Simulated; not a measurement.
# B2Cl (quartet): PBE, r2SCAN, PBE0, B3LYP, r2SCAN0, BHLYP over vertical spin and charge gaps and displaced geometries, cc-pVDZ

How well do these functionals follow the top wave-function level for B2Cl (quartet) over vertical spin and charge gaps and displaced geometries?

Program: an electronic-structure code, Gaussian basis. Level of theory: cc-pVDZ, all electrons in the functionals. These are calculated values, not measurements.

To be run: PBE, r2SCAN, PBE0, B3LYP, r2SCAN0, BHLYP, at charge 0, quartet; charge 0, doublet; charge 0, sextet; charge 1, triplet; charge 1, quintet; displaced geometry v1; displaced geometry v2 (not every functional at every point).

32 further runs of the same task are left out: 7 for a known fault of the program, 14 that didn't finish, 11 set aside as unsound or not needed.

## 1. The system

The geometry is a PBE0/def2-TZVP stationary point (not a proven minimum).

3 atoms, charge 0, spin multiplicity 4.

Atoms are counted from 1 here; the program's logs count them from 0.

Bond lengths: B1–B2 1.516 Å, B2–Cl3 1.683 Å. Angles: B1–B2–Cl3 180.0°.

No dispersion term is added. B3LYP takes the VWN-RPA correlation.

The geometry shown and the zero of energy belong to the point charge 0, quartet. The yardstick, UCCSDT(Q), and other wave-function levels (R restricted, U unrestricted, valence and pair active spaces) come from earlier runs.

## 2. PBE, charge 0, quartet

The input, in.yaml:

```yaml
crystal:
  periodic: [false, false, false]
  atoms:
    - {symbol: B, position_ang: [0.000000, 0.000000, -1.572000]}
    - {symbol: B, position_ang: [0.000000, 0.000000, -0.055600]}
    - {symbol: Cl, position_ang: [0.000000, 0.000000, 1.627600]}
basis:
  gaussian: {orbitals: cc-pVDZ}
magnetization: {spin_polarized: true, initial_magnetization: 3}
hamiltonian: {xc: {name: PBE}}
output: {orbitals: {seedname: orbitals}}
```

Started as:

```console
dft run in.yaml --threads 1 --pin off --events-out ev --progress --plain --max-ram 2393MiB
```

What it wrote (excerpt; [...] marks lines left out):

```text
Functional definition: PBE
  name "PBE"
  cite "Perdew, Burke & Ernzerhof, Phys. Rev. Lett. 77, 3865 (1996) doi:10.1103/PhysRevLett.77.3865"
  parent pbe
[...]
572 factors; their error is unknown
[...]
mean field -13863.84069379 eV, -509.4867482480 hartree, gradient 5.1e-5 eV, S^2 3.751995; 0 other end points of the search recorded, 0 dependent functions left out
reference -13863.84072059 eV, -509.4867492328 hartree; 15, 12 occupied and 31, 34 virtual orbitals, 572 factors
Total energy: -13863.84072059 eV, -509.4867492328 hartree
```

Run time: 2.6 s. Hardware: 1 thread of AMD EPYC, shared host.

From the report: ⟨S²⟩ of the determinant 3.752 (pure quartet: 3.75).

## 3. PBE, charge 0, doublet

Changes to in.yaml since step 2:

```diff
@@ -8,3 +8,3 @@
   gaussian: {orbitals: cc-pVDZ}
-magnetization: {spin_polarized: true, initial_magnetization: 3}
+magnetization: {spin_polarized: true, initial_magnetization: 1}
 hamiltonian: {xc: {name: PBE}}
```

Same command.

What it wrote (excerpt; [...] marks lines left out):

```text
Functional definition: PBE
  name "PBE"
  cite "Perdew, Burke & Ernzerhof, Phys. Rev. Lett. 77, 3865 (1996) doi:10.1103/PhysRevLett.77.3865"
  parent pbe
[...]
572 factors; their error is unknown
[...]
mean field -13863.23571969 eV, -509.4645158599 hartree, gradient 5.3e-6 eV, S^2 1.753852; 16 other end points of the search recorded, 0 dependent functions left out
reference -13863.23574443 eV, -509.4645167691 hartree; 14, 13 occupied and 32, 33 virtual orbitals, 572 factors
Total energy: -13863.23574443 eV, -509.4645167691 hartree
```

Run time: 24 s. Hardware: 1 thread of AMD EPYC, shared host.

From the report: ⟨S²⟩ of the determinant 1.754 (pure doublet: 0.75). The determinant is far from a pure spin state, so its energy mixes those of several spin states (harmless only where they are near-degenerate, as at dissociation).

From charge 0, quartet: +58.4 kJ/mol.

## 4. PBE, charge 0, sextet

Changes to in.yaml since step 3:

```diff
@@ -8,3 +8,3 @@
   gaussian: {orbitals: cc-pVDZ}
-magnetization: {spin_polarized: true, initial_magnetization: 1}
+magnetization: {spin_polarized: true, initial_magnetization: 5}
 hamiltonian: {xc: {name: PBE}}
```

Same command.

What it wrote (excerpt; [...] marks lines left out):

```text
Functional definition: PBE
  name "PBE"
  cite "Perdew, Burke & Ernzerhof, Phys. Rev. Lett. 77, 3865 (1996) doi:10.1103/PhysRevLett.77.3865"
  parent pbe
[...]
572 factors; their error is unknown
[...]
mean field -13854.70764005 eV, -509.1511147137 hartree, gradient 4.1e-6 eV, S^2 8.753456; 16 other end points of the search recorded, 0 dependent functions left out
reference -13854.70767010 eV, -509.1511158179 hartree; 16, 11 occupied and 30, 35 virtual orbitals, 572 factors
Total energy: -13854.70767010 eV, -509.1511158179 hartree
```

Wall time 19 s (1 thread of AMD EPYC, shared host).

From the report: ⟨S²⟩ of the determinant 8.753 (pure sextet: 8.75).

From charge 0, quartet: +881.2 kJ/mol.

## 5. PBE, charge 1, triplet

Changes to in.yaml since step 4:

```diff
@@ -8,3 +8,4 @@
   gaussian: {orbitals: cc-pVDZ}
-magnetization: {spin_polarized: true, initial_magnetization: 5}
+total_charge: 1
+magnetization: {spin_polarized: true, initial_magnetization: 2}
 hamiltonian: {xc: {name: PBE}}
```

Launched as before.

What it wrote (excerpt; [...] marks lines left out):

```text
Functional definition: PBE
  name "PBE"
  cite "Perdew, Burke & Ernzerhof, Phys. Rev. Lett. 77, 3865 (1996) doi:10.1103/PhysRevLett.77.3865"
  parent pbe
[...]
572 factors; their error is unknown
[...]
mean field -13854.79318429 eV, -509.1542584065 hartree, gradient 3.1e-5 eV, S^2 2.003672; 4 other end points of the search recorded, 0 dependent functions left out
reference -13854.79321415 eV, -509.1542595038 hartree; 14, 12 occupied and 32, 34 virtual orbitals, 572 factors
Total energy: -13854.79321415 eV, -509.1542595038 hartree
```

Wall time 7.1 s (1 thread of AMD EPYC, shared host).

From the report: ⟨S²⟩ of the determinant 2.004 (pure triplet: 2.00).

From charge 0, quartet: +873.0 kJ/mol.

## 6. PBE, charge 1, quintet

Changes to in.yaml since step 5:

```diff
@@ -9,3 +9,3 @@
 total_charge: 1
-magnetization: {spin_polarized: true, initial_magnetization: 2}
+magnetization: {spin_polarized: true, initial_magnetization: 4}
 hamiltonian: {xc: {name: PBE}}
```

The command is unchanged.

What it wrote (excerpt; [...] marks lines left out):

```text
Functional definition: PBE
  name "PBE"
  cite "Perdew, Burke & Ernzerhof, Phys. Rev. Lett. 77, 3865 (1996) doi:10.1103/PhysRevLett.77.3865"
  parent pbe
[...]
572 factors; their error is unknown
[...]
mean field -13850.57020002 eV, -508.9990665972 hartree, gradient 1.1e-6 eV, S^2 6.004623; 10 other end points of the search recorded, 0 dependent functions left out
reference -13850.57023077 eV, -508.9990677272 hartree; 15, 11 occupied and 31, 35 virtual orbitals, 572 factors
Total energy: -13850.57023077 eV, -508.9990677272 hartree
```

It took 14 s on 1 thread of AMD EPYC, shared host.

From the report: ⟨S²⟩ of the determinant 6.005 (pure quintet: 6.00).

From charge 0, quartet: +1280.4 kJ/mol.

## 7. PBE, displaced geometry v1

The input, in.yaml:

```yaml
crystal:
  periodic: [false, false, false]
  atoms:
    - {symbol: B, position_ang: [-0.015433, -0.009008, -1.550360]}
    - {symbol: B, position_ang: [-0.016266, -0.025151, -0.045113]}
    - {symbol: Cl, position_ang: [0.031698, 0.034159, 1.595473]}
basis:
  gaussian: {orbitals: cc-pVDZ}
magnetization: {spin_polarized: true, initial_magnetization: 3}
hamiltonian: {xc: {name: PBE}}
output: {orbitals: {seedname: orbitals}}
```

Launched as before.

What it wrote (excerpt; [...] marks lines left out):

```text
Functional definition: PBE
  name "PBE"
  cite "Perdew, Burke & Ernzerhof, Phys. Rev. Lett. 77, 3865 (1996) doi:10.1103/PhysRevLett.77.3865"
  parent pbe
[...]
572 factors; their error is unknown
[...]
mean field -13863.76886128 eV, -509.4841084519 hartree, gradient 3.1e-5 eV, S^2 3.751821; 0 other end points of the search recorded, 0 dependent functions left out
reference -13863.76888795 eV, -509.4841094322 hartree; 15, 12 occupied and 31, 34 virtual orbitals, 572 factors
Total energy: -13863.76888795 eV, -509.4841094322 hartree
```

Run time: 3.7 s. Hardware: 1 thread of AMD EPYC, shared host.

From the report: ⟨S²⟩ of the determinant 3.752 (pure quartet: 3.75).

From charge 0, quartet: +6.9 kJ/mol.

## 8. PBE, displaced geometry v2

The input, in.yaml:

```yaml
crystal:
  periodic: [false, false, false]
  atoms:
    - {symbol: B, position_ang: [0.084376, 0.005225, -1.577002]}
    - {symbol: B, position_ang: [-0.080498, 0.013599, -0.049009]}
    - {symbol: Cl, position_ang: [-0.003878, -0.018825, 1.626011]}
basis:
  gaussian: {orbitals: cc-pVDZ}
magnetization: {spin_polarized: true, initial_magnetization: 3}
hamiltonian: {xc: {name: PBE}}
output: {orbitals: {seedname: orbitals}}
```

Same command.

What it wrote (excerpt; [...] marks lines left out):

```text
Functional definition: PBE
  name "PBE"
  cite "Perdew, Burke & Ernzerhof, Phys. Rev. Lett. 77, 3865 (1996) doi:10.1103/PhysRevLett.77.3865"
  parent pbe
[...]
572 factors; their error is unknown
[...]
mean field -13863.82481161 eV, -509.4861645888 hartree, gradient 3.6e-5 eV, S^2 3.752110; 0 other end points of the search recorded, 0 dependent functions left out
reference -13863.82483866 eV, -509.4861655828 hartree; 15, 12 occupied and 31, 34 virtual orbitals, 572 factors
Total energy: -13863.82483866 eV, -509.4861655828 hartree
```

Wall time 2.8 s (1 thread of AMD EPYC, shared host).

From the report: ⟨S²⟩ of the determinant 3.752 (pure quartet: 3.75).

From charge 0, quartet: +1.5 kJ/mol.

## 9. r2SCAN, charge 0, quartet

The input, in.yaml:

```yaml
crystal:
  periodic: [false, false, false]
  atoms:
    - {symbol: B, position_ang: [0.000000, 0.000000, -1.572000]}
    - {symbol: B, position_ang: [0.000000, 0.000000, -0.055600]}
    - {symbol: Cl, position_ang: [0.000000, 0.000000, 1.627600]}
basis:
  gaussian: {orbitals: cc-pVDZ}
magnetization: {spin_polarized: true, initial_magnetization: 3}
hamiltonian: {xc: {name: r2SCAN}}
```

The command is unchanged.

What it wrote (excerpt; [...] marks lines left out):

```text
Functional definition: r2SCAN
  name "r2SCAN"
  cite "Furness, Kaplan, Ning, Perdew & Sun, J. Phys. Chem. Lett. 11, 8208 (2020) doi:10.1021/acs.jpclett.0c02405"
  cite "Furness, Kaplan, Ning, Perdew & Sun, J. Phys. Chem. Lett. 11, 9248 (2020) doi:10.1021/acs.jpclett.0c03077"
  parent r2scan
[...]
572 factors; their error is unknown
[...]
mean field -13869.69356734 eV, -509.7018373839 hartree, gradient 3.9e-5 eV, S^2 3.753961; 0 other end points of the search recorded, 0 dependent functions left out
reference -13869.69357608 eV, -509.7018377051 hartree; 15, 12 occupied and 31, 34 virtual orbitals, 572 factors
Total energy: -13869.69357608 eV, -509.7018377051 hartree
```

Wall time 5 s (1 thread of AMD EPYC, shared host).

From the report: ⟨S²⟩ of the determinant 3.754 (pure quartet: 3.75).

## 10. r2SCAN, charge 0, doublet

Changes to in.yaml since step 9:

```diff
@@ -8,3 +8,3 @@
   gaussian: {orbitals: cc-pVDZ}
-magnetization: {spin_polarized: true, initial_magnetization: 3}
+magnetization: {spin_polarized: true, initial_magnetization: 1}
 hamiltonian: {xc: {name: r2SCAN}}
```

Launched as before.

What it wrote (excerpt; [...] marks lines left out):

```text
Functional definition: r2SCAN
  name "r2SCAN"
  cite "Furness, Kaplan, Ning, Perdew & Sun, J. Phys. Chem. Lett. 11, 8208 (2020) doi:10.1021/acs.jpclett.0c02405"
  cite "Furness, Kaplan, Ning, Perdew & Sun, J. Phys. Chem. Lett. 11, 9248 (2020) doi:10.1021/acs.jpclett.0c03077"
  parent r2scan
[...]
572 factors; their error is unknown
[...]
mean field -13869.10730019 eV, -509.6802924633 hartree, gradient 1.9e-6 eV, S^2 1.758317; 15 other end points of the search recorded, 0 dependent functions left out
reference -13869.10730860 eV, -509.6802927724 hartree; 14, 13 occupied and 32, 33 virtual orbitals, 572 factors
Total energy: -13869.10730860 eV, -509.6802927724 hartree
```

Run time: 37 s. Hardware: 1 thread of AMD EPYC, shared host.

From the report: ⟨S²⟩ of the determinant 1.758 (pure doublet: 0.75). The determinant is far from a pure spin state, so its energy mixes those of several spin states (harmless only where they are near-degenerate, as at dissociation).

From charge 0, quartet: +56.6 kJ/mol.

## 11. r2SCAN, charge 0, sextet

Changes to in.yaml since step 10:

```diff
@@ -8,3 +8,4 @@
   gaussian: {orbitals: cc-pVDZ}
-magnetization: {spin_polarized: true, initial_magnetization: 1}
+magnetization: {spin_polarized: true, initial_magnetization: 5}
 hamiltonian: {xc: {name: r2SCAN}}
+output: {forces: true}
```

Launched as before.

What it wrote:

```text
Functional definition: r2SCAN
  name "r2SCAN"
  cite "Furness, Kaplan, Ning, Perdew & Sun, J. Phys. Chem. Lett. 11, 8208 (2020) doi:10.1021/acs.jpclett.0c02405"
  cite "Furness, Kaplan, Ning, Perdew & Sun, J. Phys. Chem. Lett. 11, 9248 (2020) doi:10.1021/acs.jpclett.0c03077"
  parent r2scan
  parameter k0 = 0.174
  parameter k1 = 0.065
  parameter a1 = 4.9479
  exchange = r2scan_x(k0 = k0, k1 = k1, a1 = a1)
  correlation = r2scan_c
572 factors; their error is unknown
mean field evaluation 1: about -13854.0251 eV, gradient 2.8e1 eV
mean field evaluation 2: about -13829.9561 eV, gradient 6.0e1 eV
mean field evaluation 4: about -13859.4165 eV, gradient 9.9e0 eV
mean field evaluation 8: about -13860.2707 eV, gradient 1.7e-1 eV
mean field evaluation 16: about -13860.2303 eV, gradient 1.7e-3 eV
mean field evaluation 32: about -13860.4765 eV, gradient 2.4e-5 eV
mean field evaluation 64: about -13860.2303 eV, gradient 6.4e-6 eV
mean field evaluation 96: about -13860.2455 eV, gradient 6.0e-1 eV
mean field evaluation 128: about -13860.2273 eV, gradient 1.8e0 eV
mean field evaluation 160: about -13860.1590 eV, gradient 4.5e-1 eV
mean field -13860.47650228 eV, -509.3631164904 hartree, gradient 6.1e-6 eV, S^2 8.756129; 12 other end points of the search recorded, 0 dependent functions left out
the calculation of the forces begins
reference -13860.47651106 eV, -509.3631168132 hartree; 16, 11 occupied and 30, 35 virtual orbitals, 572 factors
WARN: the results are in doubt because the forces break the atoms' symmetry
Total energy: -13860.47651106 eV, -509.3631168132 hartree
Atom 0 at     0.000000     0.000000    -1.572000 Å, force     0.002403     0.574899    -5.968930 eV/Å
Atom 1 at     0.000000     0.000000    -0.055600 Å, force    -0.004569    -1.092827     2.313575 eV/Å
Atom 2 at     0.000000     0.000000     1.627600 Å, force     0.002165     0.517928     3.655355 eV/Å
Dipole moment:    -0.000234    -0.056067     0.912099 e Å
In doubt: the forces break the atoms' symmetry
```

Run time: 37 s. Hardware: 1 thread of AMD EPYC, shared host.

From the report: ⟨S²⟩ of the determinant 8.756 (pure sextet: 8.75). The program marks this result as in doubt; its last lines say why.

From charge 0, quartet: +889.3 kJ/mol.

## 12. r2SCAN, charge 1, triplet

Changes to in.yaml since step 11:

```diff
@@ -8,3 +8,4 @@
   gaussian: {orbitals: cc-pVDZ}
-magnetization: {spin_polarized: true, initial_magnetization: 5}
+total_charge: 1
+magnetization: {spin_polarized: true, initial_magnetization: 2}
 hamiltonian: {xc: {name: r2SCAN}}
```

The command is unchanged.

What it wrote:

```text
Functional definition: r2SCAN
  name "r2SCAN"
  cite "Furness, Kaplan, Ning, Perdew & Sun, J. Phys. Chem. Lett. 11, 8208 (2020) doi:10.1021/acs.jpclett.0c02405"
  cite "Furness, Kaplan, Ning, Perdew & Sun, J. Phys. Chem. Lett. 11, 9248 (2020) doi:10.1021/acs.jpclett.0c03077"
  parent r2scan
  parameter k0 = 0.174
  parameter k1 = 0.065
  parameter a1 = 4.9479
  exchange = r2scan_x(k0 = k0, k1 = k1, a1 = a1)
  correlation = r2scan_c
572 factors; their error is unknown
mean field evaluation 1: about -13852.1817 eV, gradient 2.8e1 eV
mean field evaluation 2: about -13762.3487 eV, gradient 8.9e1 eV
mean field evaluation 4: about -13860.1581 eV, gradient 8.0e0 eV
mean field evaluation 8: about -13860.5625 eV, gradient 1.1e-1 eV
mean field evaluation 16: about -13860.5216 eV, gradient 2.1e-4 eV
mean field evaluation 32: about -13860.5216 eV, gradient 4.5e-5 eV
mean field -13860.52155890 eV, -509.3647722908 hartree, gradient 6.5e-5 eV, S^2 2.004172; 4 other end points of the search recorded, 0 dependent functions left out
the calculation of the forces begins
reference -13860.52156811 eV, -509.3647726292 hartree; 14, 12 occupied and 32, 34 virtual orbitals, 572 factors
Total energy: -13860.52156811 eV, -509.3647726292 hartree
Atom 0 at     0.000000     0.000000    -1.572000 Å, force     0.000000    -0.000000    -3.401941 eV/Å
Atom 1 at     0.000000     0.000000    -0.055600 Å, force    -0.000000     0.000000     5.181611 eV/Å
Atom 2 at     0.000000     0.000000     1.627600 Å, force     0.000000     0.000000    -1.779670 eV/Å
Dipole moment:    -0.000000    -0.000000    -0.887616 e Å
```

Run time: 12 s. Hardware: 1 thread of AMD EPYC, shared host.

From the report: ⟨S²⟩ of the determinant 2.004 (pure triplet: 2.00).

From charge 0, quartet: +885.0 kJ/mol.

## 13. r2SCAN, charge 1, quintet

Changes to in.yaml since step 12:

```diff
@@ -9,4 +9,3 @@
 total_charge: 1
-magnetization: {spin_polarized: true, initial_magnetization: 2}
+magnetization: {spin_polarized: true, initial_magnetization: 4}
 hamiltonian: {xc: {name: r2SCAN}}
-output: {forces: true}
```

The command is unchanged.

What it wrote (excerpt; [...] marks lines left out):

```text
Functional definition: r2SCAN
  name "r2SCAN"
  cite "Furness, Kaplan, Ning, Perdew & Sun, J. Phys. Chem. Lett. 11, 8208 (2020) doi:10.1021/acs.jpclett.0c02405"
  cite "Furness, Kaplan, Ning, Perdew & Sun, J. Phys. Chem. Lett. 11, 9248 (2020) doi:10.1021/acs.jpclett.0c03077"
  parent r2scan
[...]
572 factors; their error is unknown
[...]
mean field -13856.36441883 eV, -509.2120002110 hartree, gradient 1.6e-5 eV, S^2 6.010695; 5 other end points of the search recorded, 0 dependent functions left out
reference -13856.36442822 eV, -509.2120005559 hartree; 15, 11 occupied and 31, 35 virtual orbitals, 572 factors
Total energy: -13856.36442822 eV, -509.2120005559 hartree
```

It took 13 s on 1 thread of AMD EPYC, shared host.

From the report: ⟨S²⟩ of the determinant 6.011 (pure quintet: 6.00).

From charge 0, quartet: +1286.1 kJ/mol.

## 14. r2SCAN, displaced geometry v1

The input, in.yaml:

```yaml
crystal:
  periodic: [false, false, false]
  atoms:
    - {symbol: B, position_ang: [-0.015433, -0.009008, -1.550360]}
    - {symbol: B, position_ang: [-0.016266, -0.025151, -0.045113]}
    - {symbol: Cl, position_ang: [0.031698, 0.034159, 1.595473]}
basis:
  gaussian: {orbitals: cc-pVDZ}
magnetization: {spin_polarized: true, initial_magnetization: 3}
hamiltonian: {xc: {name: r2SCAN}}
```

Launched as before.

What it wrote (excerpt; [...] marks lines left out):

```text
Functional definition: r2SCAN
  name "r2SCAN"
  cite "Furness, Kaplan, Ning, Perdew & Sun, J. Phys. Chem. Lett. 11, 8208 (2020) doi:10.1021/acs.jpclett.0c02405"
  cite "Furness, Kaplan, Ning, Perdew & Sun, J. Phys. Chem. Lett. 11, 9248 (2020) doi:10.1021/acs.jpclett.0c03077"
  parent r2scan
[...]
572 factors; their error is unknown
[...]
mean field -13869.62796946 eV, -509.6994267062 hartree, gradient 1.6e-5 eV, S^2 3.753615; 0 other end points of the search recorded, 0 dependent functions left out
reference -13869.62797818 eV, -509.6994270267 hartree; 15, 12 occupied and 31, 34 virtual orbitals, 572 factors
Total energy: -13869.62797818 eV, -509.6994270267 hartree
```

It took 4.1 s on 1 thread of AMD EPYC, shared host.

From the report: ⟨S²⟩ of the determinant 3.754 (pure quartet: 3.75).

From charge 0, quartet: +6.3 kJ/mol.

## 15. r2SCAN, displaced geometry v2

The input, in.yaml:

```yaml
crystal:
  periodic: [false, false, false]
  atoms:
    - {symbol: B, position_ang: [0.084376, 0.005225, -1.577002]}
    - {symbol: B, position_ang: [-0.080498, 0.013599, -0.049009]}
    - {symbol: Cl, position_ang: [-0.003878, -0.018825, 1.626011]}
basis:
  gaussian: {orbitals: cc-pVDZ}
magnetization: {spin_polarized: true, initial_magnetization: 3}
hamiltonian: {xc: {name: r2SCAN}}
```

The command is unchanged.

What it wrote (excerpt; [...] marks lines left out):

```text
Functional definition: r2SCAN
  name "r2SCAN"
  cite "Furness, Kaplan, Ning, Perdew & Sun, J. Phys. Chem. Lett. 11, 8208 (2020) doi:10.1021/acs.jpclett.0c02405"
  cite "Furness, Kaplan, Ning, Perdew & Sun, J. Phys. Chem. Lett. 11, 9248 (2020) doi:10.1021/acs.jpclett.0c03077"
  parent r2scan
[...]
572 factors; their error is unknown
[...]
mean field -13869.67465121 eV, -509.7011422287 hartree, gradient 2.2e-5 eV, S^2 3.754238; 0 other end points of the search recorded, 0 dependent functions left out
reference -13869.67465995 eV, -509.7011425499 hartree; 15, 12 occupied and 31, 34 virtual orbitals, 572 factors
Total energy: -13869.67465995 eV, -509.7011425499 hartree
```

It took 6 s on 1 thread of AMD EPYC, shared host.

From the report: ⟨S²⟩ of the determinant 3.754 (pure quartet: 3.75).

From charge 0, quartet: +1.8 kJ/mol.

## 16. PBE0, charge 0, quartet

The input, in.yaml:

```yaml
crystal:
  periodic: [false, false, false]
  atoms:
    - {symbol: B, position_ang: [0.000000, 0.000000, -1.572000]}
    - {symbol: B, position_ang: [0.000000, 0.000000, -0.055600]}
    - {symbol: Cl, position_ang: [0.000000, 0.000000, 1.627600]}
basis:
  gaussian: {orbitals: cc-pVDZ}
magnetization: {spin_polarized: true, initial_magnetization: 3}
hamiltonian: {xc: {name: PBE0}}
output: {orbitals: {seedname: orbitals}}
```

Launched as before.

What it wrote (excerpt; [...] marks lines left out):

```text
Functional definition: PBE0
  name "PBE0"
  cite "Adamo & Barone, J. Chem. Phys. 110, 6158 (1999) doi:10.1063/1.478522"
  cite "Perdew, Burke & Ernzerhof, Phys. Rev. Lett. 77, 3865 (1996) doi:10.1103/PhysRevLett.77.3865"
  parent pbe
[...]
460 factors; integrals over basis functions are off by at most 1.3e-3 eV
[...]
mean field -13865.19249856 eV, -509.5364261569 hartree, gradient 9.1e-6 eV, S^2 3.752096; 0 other end points of the search recorded, 0 dependent functions left out
reference -13865.19251865 eV, -509.5364268954 hartree; 15, 12 occupied and 31, 34 virtual orbitals, 460 factors
Total energy: -13865.19251865 eV, -509.5364268954 hartree
```

Run time: 3.7 s. Hardware: 1 thread of AMD EPYC, shared host.

From the report: ⟨S²⟩ of the determinant 3.752 (pure quartet: 3.75).

(Continued in part 2 of 3.)
